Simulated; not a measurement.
**Bulk modulus B0 of some bcc solids**

Method: revPBE (PAW). References are measured values corrected to a static lattice.

Values in GPa.

```tsv
solid	reference	revPBE	error (%)
bcc Cs	2.11 (2.11–2.35)	1.67	-21
bcc K	3.75	3.11	-17.1
bcc W	312 (300–328)	?	?
bcc Ta	198	188	-5.1
bcc Fe	174	173	-0.6
bcc V	161	175	+8.7
```

Problem. Estimate the withheld revPBE value.

Solution. The errors of the other rows run from -21 % to +8.7 %, with a median of -5.1 %; carried to the reference 312 it gives 296 GPa. The run gives 296 GPa (-5.1 %); the row was picked among those where that median comes within half of the row's own error. Over these 6 solids the mean error is -6.7 %, the mean absolute error 9.6 % (median 6.9 %), and the worst case bcc Cs at -21 %; the value is below the reference in 5 of 6 cases.

All these references are brought to a static lattice.

Spin–orbit coupling is left out, also for the solids with elements from indium on (bcc Cs, bcc W, bcc Ta); its size isn't shown.

Brackets give the range of our sources, which can hold other temperatures.

Differences are worked out from the printed values.

Each level is taken at its own relaxed cell. For bcc Cs, revPBE's relaxed cell is over a tenth larger in volume than the published one: the functional binds this metal too weakly, which goes with the low bulk modulus. The program's density-functional and Hartree–Fock values are scalar-relativistic unless marked +SOC, with PAW data made under PBE.

The program's runs of these crystals have no spin polarisation, but for bcc Fe.

Density-functional runs with spin start from parallel moments for bcc Fe.

Not in this set, of the bcc solids with a reference value in our tables and a result at some level: 5 for no value at revPBE (not run, a failed fit, an unstable or unbound cell, or a value held back for tests); 2 for sources at odds (antiferromagnetic bcc Cr, bcc Rb). These can be a level's worst cases. Layered and molecular crystals are counted apart. The metals Ce to Yb are counted apart.

References as tabulated in Levämäki et al. (2014), arXiv:1402.3671; doi:10.1021/acs.jctc.3c00612.
